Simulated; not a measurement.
**Lattice constant a of some bcc solids**

Method: LDA (plane waves, PAW). References are measured values corrected to a static lattice or taken at low temperature (these still hold zero-point motion). The table is a random draw of 8 from 13 solids with such references.

Values in Å.

```tsv
solid	reference	LDA	error (%)
bcc Cs	6.039	?	?
bcc Ba	4.995	4.757	-4.76
bcc V	3.021	2.926	-3.14
bcc K	5.212	5.044	-3.22
bcc Na	4.214	4.053	-3.82
bcc Cr (run non-magnetic)	2.877	2.789	-3.06
bcc Li	3.449	3.363	-2.49
bcc Nb	3.294	3.247	-1.43
```

Question: Estimate the withheld LDA value.

Answer: The errors of the other rows run from -4.76 % to -1.43 %, with a median of -3.14 %; carried to the reference 6.039 it gives 5.849 Å. The run gives 5.766 Å (-4.52 %); the row was picked among those where that median comes within half of the row's own error. Over these 8 solids the mean error is -3.31 %, the mean absolute error 3.31 % (median 3.18 %), and the worst case bcc Ba at -4.76 %; the value is too low in 8 of 8 cases. Over all 13 the mean error is -2.83 % and the mean absolute error 2.83 % (median 3.14 %).

All these references are brought to a static lattice.

Spin–orbit coupling is left out, also for the solids with elements from indium on (bcc Cs, bcc Ba); its size isn't shown.

Differences are worked out from the printed values.

Caveats: bcc Cr was run non-magnetic, while the real crystal has a spin-density wave at low temperature. The program's density-functional and Hartree–Fock values are scalar-relativistic unless marked +SOC, with PAW data made under PBE.

The program's runs of the 8 solids in the table have no spin polarisation.

Not in this set, of the bcc solids with a reference value in our tables and a result at some level: 3 for a high-temperature or high-pressure phase (bcc Ti, bcc Tl, bcc Zr). These can be a level's worst cases. Values held back for tests aren't counted. Layered and molecular crystals are counted apart. The metals Ce to Yb are counted apart.

References as tabulated in Csonka et al. (2009), arXiv:0903.4037; Mejia-Rodriguez and Trickey (2018), arXiv:1807.09216; Levämäki et al. (2014), arXiv:1402.3671.
